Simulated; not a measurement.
According to the unnamed program at the r²SCAN level (PAW), Y in the hcp (Mg type) structure (P6_3/mmc) relaxes to a = 3.686 Å, c = 5.693 Å. Y has 12 nearest neighbours from 3.55 Å (anticuboctahedral).

Electronic character: metallic (no gap).

Measured, for comparison: V (Å³/atom) 32.95 [static lattice; 0 K; as given in K. Lejaeghere, V. Van Speybroeck, G. Van Oost et al., Critical reviews in solid state and materials sciences (2013), arXiv:1204.2733] against 33.50. The calculation is for a static lattice.

The cell was relaxed with r²SCAN under the symmetry of its start. No spin polarisation was allowed. Axis ratios of metals converge slowly with the k-mesh, so a and c are less sure than the volume. Scalar-relativistic: spin–orbit coupling is off unless named, which matters more the heavier the elements.

Potentials: the earlier of the program's two PAW sets. The files were generated under PBE; for other functionals the program regenerates the frozen cores, and for LDA and PBEsol the local potential too.
